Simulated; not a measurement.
Chalcopyrite AgGaSe2 was calculated with PBE (PAW).

Numerical settings: plane-wave cutoff 520 eV, 8×8×8 k mesh, Fermi–Dirac smearing 0.01 eV, no spin polarisation, scalar-relativistic PAW data made under PBE.

The cell is scaled about its equilibrium volume:

Shape and atoms are relaxed at each volume.

| V (Å³/atom) | P (GPa) | direct gap at Γ (eV) | c (Å) | a (Å) |
|---|---|---|---|---|
| 24.705 | 2.26 | 0.314 | 11.076 | 5.974 |
| 25.219 | 1.06 | 0.263 | 11.175 | 6.009 |
| 25.734 | -0.01 | 0.215 | 11.262 | 6.047 |
| 26.249 | -0.95 | 0.173 | 11.353 | 6.082 |
| 26.763 | -1.80 | 0.132 | 11.440 | 6.118 |

A straight line through the gaps at Γ against ln V gives a volume deformation potential dE_g(Γ)/d ln V of -2.3 eV: the gap at Γ widens under compression.

Measured, for comparison: band gap 1.83 eV (temperature not stated, no zero-point or thermal correction, direct or pseudo-direct at Γ; as tabulated in Ghosh et al. (2024), arXiv:2401.16805).

Note: the bulk modulus comes from volumes at which shape and atoms were relaxed.

Spin–orbit coupling is not included.
